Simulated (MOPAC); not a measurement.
Input file for MOPAC: PM7 on C2H7N (SMILES CNC), a point of a torsion scan.

```
PM7 1SCF PRECISE CHARGE=0 THREADS=1
C2H7N

C      1.27184090 1     0.18616381 1     0.01116106 1
N     -0.06813476 1    -0.10491250 1    -0.48447843 1
C     -0.37400901 1    -1.51988887 1    -0.51854080 1
H      1.91167117 1    -0.70278913 1     0.02074823 1
H      1.19357087 1     0.53919891 1     1.04353399 1
H      1.75230022 1     0.96439380 1    -0.57768256 1
H     -0.17822335 1     0.27360999 1    -1.41997910 1
H      0.32666538 1    -2.10978973 1    -1.13011558 1
H     -1.38017720 1    -1.65428009 1    -0.91223399 1
H     -0.34764635 1    -1.90747090 1     0.50052280 1
```

Program output:

```
*******************************************************************************
 **                                                                           **
 **                              MOPAC v23.2.5                                **
 **                                                                           **
 *******************************************************************************
 ** MOPAC's Digital Object Identifier: https://doi.org/10.5281/zenodo.6511958 **
 **                                                                           **
 ** Please cite the open-source release paper for use of this MOPAC version:  **
 ** J. E. Moussa and J. J. P. Stewart (2026)                                  **
 ** MOPAC: An open-source semiempirical molecular orbital program             **
 ** J. Open Source Softw., 11(119), 8025, https://doi.org/10.21105/joss.08025 **
 *******************************************************************************

                              PM7 CALCULATION RESULTS

 *******************************************************************************
 *  PM7        - The PM7 Hamiltonian to be used
 *
 *
 *
 *                 CHARGE ON SYSTEM = 0
 *
 *
 *
 *  PRECISE    - TIGHTER CRITERIA TO BE USED
 *  1SCF       - DO 1 SCF AND THEN STOP
 *  THREADS=1  - MULTI-THREADING NOT USED
 *  T=         - A TIME OF 172800.0 SECONDS REQUESTED
 *  DUMP=N     - RESTART FILE WRITTEN EVERY 7200.0 SECONDS REQUESTED
 *******************************************************************************
PM7 1SCF PRECISE CHARGE=0 THREADS=1
 C2H7N

   ATOM   CHEMICAL          X               Y               Z
  NUMBER   SYMBOL      (ANGSTROMS)     (ANGSTROMS)     (ANGSTROMS)

     1       C          1.27184090  *   0.18616381  *   0.01116106  *
     2       N         -0.06813476  *  -0.10491250  *  -0.48447843  *
     3       C         -0.37400901  *  -1.51988887  *  -0.51854080  *
     4       H          1.91167117  *  -0.70278913  *   0.02074823  *
     5       H          1.19357087  *   0.53919891  *   1.04353399  *
     6       H          1.75230022  *   0.96439380  *  -0.57768256  *
     7       H         -0.17822335  *   0.27360999  *  -1.41997910  *
     8       H          0.32666538  *  -2.10978973  *  -1.13011558  *
     9       H         -1.38017720  *  -1.65428009  *  -0.91223399  *
    10       H         -0.34764635  *  -1.90747090  *   0.50052280  *



          CARTESIAN COORDINATES

    NO.       ATOM           X           Y           Z

     1         C          1.2718      0.1862      0.0112
     2         N         -0.0681     -0.1049     -0.4845
     3         C         -0.3740     -1.5199     -0.5185
     4         H          1.9117     -0.7028      0.0207
     5         H          1.1936      0.5392      1.0435
     6         H          1.7523      0.9644     -0.5777
     7         H         -0.1782      0.2736     -1.4200
     8         H          0.3267     -2.1098     -1.1301
     9         H         -1.3802     -1.6543     -0.9122
    10         H         -0.3476     -1.9075      0.5005

 General Reference for PM7:
 "Optimization of Parameters for Semiempirical Methods VI: More Modifications to the
 NDDO Approximations and Re-optimization of Parameters", J. J. P. Stewart, J. Mol. Mod., 1:32, 19 (2013)
 https://link.springer.com/article/10.1007/s00894-012-1667-x

           Empirical Formula: C2 H7 N  =    10 atoms



      MOLECULAR POINT GROUP   :   C1


      RHF CALCULATION, NO. OF DOUBLY OCCUPIED LEVELS = 10


 -------------------------------------------------------------------------------
 PM7 1SCF PRECISE CHARGE=0 THREADS=1
 C2H7N



     1SCF WAS SPECIFIED, SO BFGS WAS NOT USED
     SCF FIELD WAS ACHIEVED


                              PM7 CALCULATION
                                                       MOPAC v23.2.5 Linux




          FINAL HEAT OF FORMATION =         -1.88225 KCAL/MOL =      -7.87535 KJ/MOL


          COSMO AREA              =         91.55 SQUARE ANGSTROMS
          COSMO VOLUME            =         74.00 CUBIC ANGSTROMS

          IONIZATION POTENTIAL    =          8.962181 EV
          HOMO LUMO ENERGIES (EV) =         -8.962  3.288
          NO. OF FILLED LEVELS    =         10
          MOLECULAR WEIGHT        =         45.0840         POINT GROUP:  C1

          MOLECULAR DIMENSIONS (Angstroms)

            Atom       Atom       Distance
            H     9    H     6     4.09656
            H    10    H     7     2.57014
            H     8    H     5     2.37258


          SCF CALCULATIONS        =          1





   ATOM   CHEMICAL          X               Y               Z
  NUMBER   SYMBOL      (ANGSTROMS)     (ANGSTROMS)     (ANGSTROMS)

     1       C          1.27184090  *   0.18616381  *   0.01116106  *
     2       N         -0.06813476  *  -0.10491250  *  -0.48447843  *
     3       C         -0.37400901  *  -1.51988887  *  -0.51854080  *
     4       H          1.91167117  *  -0.70278913  *   0.02074823  *
     5       H          1.19357087  *   0.53919891  *   1.04353399  *
     6       H          1.75230022  *   0.96439380  *  -0.57768256  *
     7       H         -0.17822335  *   0.27360999  *  -1.41997910  *
     8       H          0.32666538  *  -2.10978973  *  -1.13011558  *
     9       H         -1.38017720  *  -1.65428009  *  -0.91223399  *
    10       H         -0.34764635  *  -1.90747090  *   0.50052280  *

                             CARTESIAN COORDINATES

   1    C        1.271840900     0.186163810     0.011161060
   2    N       -0.068134760    -0.104912500    -0.484478430
   3    C       -0.374009010    -1.519888870    -0.518540800
   4    H        1.911671170    -0.702789130     0.020748230
   5    H        1.193570870     0.539198910     1.043533990
   6    H        1.752300220     0.964393800    -0.577682560
   7    H       -0.178223350     0.273609990    -1.419979100
   8    H        0.326665380    -2.109789730    -1.130115580
   9    H       -1.380177200    -1.654280090    -0.912233990
  10    H       -0.347646350    -1.907470900     0.500522800


           Empirical Formula: C2 H7 N  =    10 atoms



      MOLECULAR POINT GROUP   :   C1


                  EIGENVALUES
 -35.52106 -24.71234 -22.86164 -17.16437 -15.35319 -15.27111 -13.52984 -12.68914
 -12.55181  -8.96218   3.28834   4.94523   5.42432   5.54534   5.69855   5.81886
   6.43617   6.73842   6.96505


              NET ATOMIC CHARGES AND DIPOLE CONTRIBUTIONS

  ATOM NO.   TYPE          CHARGE      No. of ELECS.   s-Pop       p-Pop
    1          C          -0.279117        4.2791     1.05426     3.22486
    2          N          -0.496861        5.4969     1.64977     3.84709
    3          C          -0.278690        4.2787     1.05438     3.22431
    4          H           0.126059        0.8739     0.87394
    5          H           0.150201        0.8498     0.84980
    6          H           0.131066        0.8689     0.86893
    7          H           0.241718        0.7583     0.75828
    8          H           0.112800        0.8872     0.88720
    9          H           0.144835        0.8552     0.85516
   10          H           0.147988        0.8520     0.85201
 DIPOLE           X         Y         Z       TOTAL
 POINT-CHG.     0.843    -0.726    -0.303     1.153
 HYBRID         0.485    -0.240    -0.731     0.909
 SUM            1.327    -0.966    -1.033     1.940


          ATOMIC ORBITAL ELECTRON POPULATIONS

     Atom    s        px        py        pz
    1  C   1.05426   0.93885   1.13857   1.14743
    2  N   1.64977   1.29908   1.17700   1.37100
    3  C   1.05438   1.14044   0.91787   1.16599
    4  H   0.87394
    5  H   0.84980
    6  H   0.86893
    7  H   0.75828
    8  H   0.88720
    9  H   0.85516
   10  H   0.85201

 **********************
 *                    *
 * JOB ENDED NORMALLY *
 *                    *
 **********************




 == MOPAC DONE ==
```

The run finished.

Cost: very roughly 0.03 core-seconds.
